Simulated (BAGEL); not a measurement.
# CH3F (fluoromethane) at PBE0/def2-TZVPP (density fitting with qzvpp-jkfit)

What is the energy change on altering one bond length of CH3F (fluoromethane) at PBE0/def2-TZVPP (density fitting with qzvpp-jkfit)? 

The calculation is run with BAGEL 1.2.2.

19 further runs of the same task are left out: 6 that didn't finish, 13 set aside as unsound or not needed.

**Experimental background.**

NIST CCCBDB quotes, for the gas: dipole moment 1.85 D.

The results are compared with them further down.

## (1) The molecule

CH3F has 5 atoms, charge 0, and is taken as a singlet. SMILES: `CF`. The shape is that of a PBE0-D4/def2-TZVP optimisation.

Bond lengths: C1–F2 1.376 Å, C1–H3 1.092 Å, C1–H4 1.092 Å, C1–H5 1.092 Å. Angles: F2–C1–H3 109.1°, F2–C1–H4 109.1°, F2–C1–H5 109.1°, H3–C1–H4 109.9°, H3–C1–H5 109.9°, H4–C1–H5 109.9°.

## (2) A single-point energy at PBE0/def2-TZVPP (density fitting with qzvpp-jkfit)

File input.json:

```json
{ "bagel" : [

{
  "title" : "molecule",
  "basis" : "tzvpp",
  "df_basis" : "qzvpp-jkfit",
  "angstrom" : true,
  "geometry" : [
    { "atom" : "C", "xyz" : [      -0.050700,       0.032900,       0.007800 ] },
    { "atom" : "F", "xyz" : [       1.094100,      -0.710500,      -0.168600 ] },
    { "atom" : "H", "xyz" : [      -0.918700,      -0.626900,      -0.058000 ] },
    { "atom" : "H", "xyz" : [      -0.104800,       0.796000,      -0.772000 ] },
    { "atom" : "H", "xyz" : [      -0.019800,       0.508500,       0.990700 ] }
  ]
},

{ "title" : "ks", "xc_func" : "pbe0" },

{ "title" : "print", "file" : "orbitals.molden", "orbitals" : true }

]}
```

Started as:

```console
$ BAGEL_NUM_THREADS=1 BAGEL input.json > input.out
```

Standard output:

```text
* using 1 threads per process

  ===============================================================
  ===============================================================

  *** Geometry ***

  { "atom" : "C", "xyz" : [     -0.095809,      0.062172,      0.014740 ] },
  { "atom" : "F", "xyz" : [      2.067549,     -1.342650,     -0.318608 ] },
  { "atom" : "H", "xyz" : [     -1.736091,     -1.184669,     -0.109604 ] },
  { "atom" : "H", "xyz" : [     -0.198043,      1.504222,     -1.458869 ] },
  { "atom" : "H", "xyz" : [     -0.037417,      0.960926,      1.872152 ] },

  Number of auxiliary basis functions:      206

  Since a DF basis is specified, we compute 2- and 3-index integrals:
    o Being stored without compression. Storage requirement is 0.018 GB

  Number of basis functions:      104
  Number of electrons      :       18

    * METHOD: MOLECULE                             0.08

  *** Kohn-Sham DFT ***

    * Removing 7047 points whose weight is below 1.00e-10
    * Grid points: 67483

  === Nuclear Repulsion ===
    37.4512500556

       - DIIS with orbital gradients will be used.

  === KS iteration (pbe0 / tzvpp) ===
      0       -117.70407030          0.17220505           0.19
      1       -111.24721887          0.13675659           0.19
      2       -116.76121544          0.24519062           0.19
      3       -131.61655977          0.14840825           0.19
      4       -135.40930104          0.11611324           0.19
      5       -136.73800439          0.09752367           0.19
      6       -138.01969203          0.07232856           0.19
      7       -138.21913537          0.06971481           0.19
      8       -139.64698579          0.00543433           0.19
      9       -139.65464823          0.00102499           0.19
     10       -139.65492027          0.00016688           0.19
     11       -139.65492703          0.00002648           0.19
     12       -139.65492723          0.00000153           0.20
     13       -139.65492723          0.00000042           0.19
     14       -139.65492723          0.00000003           0.19
     15       -139.65492723          0.00000000           0.19
    * SCF iteration converged.

    * Permanent dipole moment:
           (    0.582485,    -0.378231,    -0.089755) a.u.

    * METHOD: KS                                   3.48

    * METHOD: PRINT                                0.04

  ===============================================================
```

Wall time 3.9 s (1 thread of AMD EPYC 7B13 (Zen 3), shared host); peak memory 0.32 GiB.

## (3) The distorted shape

File job.json:

```json
{ "bagel" : [

{
  "title" : "molecule",
  "basis" : "tzvpp",
  "df_basis" : "qzvpp-jkfit",
  "angstrom" : true,
  "geometry" : [
    { "atom" : "C", "xyz" : [   -0.034471,   -0.196017,    0.241726 ] },
    { "atom" : "F", "xyz" : [    1.110329,   -0.939417,    0.065326 ] },
    { "atom" : "H", "xyz" : [   -0.902471,   -0.855817,    0.175926 ] },
    { "atom" : "H", "xyz" : [   -0.104800,    0.796000,   -0.772000 ] },
    { "atom" : "H", "xyz" : [   -0.003571,    0.279583,    1.224626 ] }
  ]
},
{ "title" : "ks", "xc_func" : "pbe0" },
{ "title" : "print", "file" : "orbitals.molden", "orbitals" : true }

]}
```

Started as:

```console
$ BAGEL_NUM_THREADS=1 BAGEL job.json > job.out
```

Standard output:

```text
* using 1 threads per process

  ===============================================================
  ===============================================================

  *** Geometry ***

  { "atom" : "C", "xyz" : [     -0.065141,     -0.370418,      0.456796 ] },
  { "atom" : "F", "xyz" : [      2.098218,     -1.775241,      0.123448 ] },
  { "atom" : "H", "xyz" : [     -1.705423,     -1.617260,      0.332452 ] },
  { "atom" : "H", "xyz" : [     -0.198043,      1.504222,     -1.458869 ] },
  { "atom" : "H", "xyz" : [     -0.006748,      0.528335,      2.314208 ] },

  Number of auxiliary basis functions:      206

  Since a DF basis is specified, we compute 2- and 3-index integrals:
    o Being stored without compression. Storage requirement is 0.018 GB

  Number of basis functions:      104
  Number of electrons      :       18

    * METHOD: MOLECULE                             0.07

  *** Kohn-Sham DFT ***

    * Removing 6620 points whose weight is below 1.00e-10
    * Grid points: 67910

  === Nuclear Repulsion ===
    36.4314376550

       - DIIS with orbital gradients will be used.

  === KS iteration (pbe0 / tzvpp) ===
      0       -117.61810846          0.16920090           0.19
      1       -110.89820507          0.12915437           0.20
      2       -117.15912318          0.23732256           0.20
      3       -131.02161446          0.14598483           0.20
      4       -134.88373291          0.11611411           0.19
      5       -136.09052180          0.10100344           0.20
      6       -137.34173513          0.08210331           0.19
      7       -133.03506916          0.11968489           0.19
      8       -139.54194491          0.01487283           0.19
      9       -139.61316663          0.00364024           0.19
     10       -139.61733260          0.00101398           0.19
     11       -139.61759311          0.00013088           0.20
     12       -139.61759802          0.00004047           0.19
     13       -139.61759847          0.00000250           0.19
     14       -139.61759848          0.00000053           0.19
     15       -139.61759848          0.00000008           0.20
     16       -139.61759848          0.00000002           0.20
     17       -139.61759848          0.00000001           0.20
     18       -139.61759848          0.00000000           0.20
    * SCF iteration converged.

    * Permanent dipole moment:
           (    0.552478,    -0.276219,    -0.174484) a.u.

    * METHOD: KS                                   4.15

    * METHOD: PRINT                                0.04

  ===============================================================
```

Wall time 4.5 s (1 thread of AMD EPYC 7B13 (Zen 3), shared host); peak memory 0.33 GiB.

## (4) Outcome

At PBE0/def2-TZVPP (density fitting with qzvpp-jkfit):

| quantity | value |
| --- | --- |
| first shape: total energy | -139.65493 Eh |
| first shape: dipole moment | 1.78 D |
| first shape: HOMO energy | -9.81 eV |
| first shape: LUMO energy | 1.68 eV |
| first shape: HOMO–LUMO gap | 11.49 eV |
| distorted shape: total energy | -139.61760 Eh |
| distorted shape: dipole moment | 1.63 D |
| distorted shape: HOMO energy | -9.23 eV |
| distorted shape: LUMO energy | 0.73 eV |
| distorted shape: HOMO–LUMO gap | 9.97 eV |
| energy change with the C1–H4 bond stretched from 1.092 to 1.420 Å | 1.016 eV |

What this shows: With the C1–H4 bond stretched from 1.092 to 1.420 Å the energy rises by 1.02 eV (98 kJ/mol). The measured dipole moment is 1.85 D (NIST CCCBDB); the computed value is 0.07 D (4 %) too low.
